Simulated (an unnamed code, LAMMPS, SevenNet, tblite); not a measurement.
# Elastic constant C12 of wurtzite ZnS (high-temperature phase): levels of theory against measurement

Reference value: 66.3 GPa (measured, temperature not stated, no zero-point or thermal correction; as tabulated in Grünwald et al. (2012), arXiv:1201.2992).

```csv
level (code),value (GPa),cell (Å³/atom),difference (%)
"ionic model grunwald2012 (rigid ions, LAMMPS)",68.4,20.52,+3.2
"ionic model hamad2002 (shell model, LAMMPS)",59.8,19.83,-9.8
GFN1-xTB (tblite),38.7,22.48,-42
GFN2-xTB (tblite),34.2,20.99,-48
SevenNet-0,53.5,20.26,-19.3
LDA (unnamed code),65.7,18.58,-0.9
PBE (unnamed code),51.2,20.18,-23
PBEsol (unnamed code),59.6,19.22,-10.1
r²SCAN (unnamed code),58.9,19.59,-11.2
HSE06 (unnamed code),56.0,19.98,-15.5
PBE0 (unnamed code),56.9,19.92,-14.2
```

The reference's temperature isn't stated, so close values are not ranked against it. Off by more than 25 %, or 35 % on the side where a correction would as a rule narrow the miss (bounds picked here): GFN2-xTB (-48 %), GFN1-xTB (-42 %).

The measured value isn't corrected to a static lattice, so vibrations enter the comparison.  GFN1-xTB, GFN2-xTB: the method was fitted mainly to molecules. GFN1-xTB, GFN2-xTB: the run uses a supercell at the zone centre in place of a k mesh. Each level is taken at its own relaxed cell. Cutoffs and k meshes differ between the levels. The unnamed code's density-functional and Hartree–Fock values are scalar-relativistic unless marked +SOC, with PAW data made under PBE.

Empirical potentials (ionic model grunwald2012, ionic model hamad2002) are fitted to chosen data: where that held the value shown, agreement is built in, and what lay outside the fit can be far off. Machine-learned potentials (SevenNet-0) are trained on DFT data: a solid inside that data is no test of them.

Differences are worked out from the printed values.

The unnamed code is a program for electronic structure.
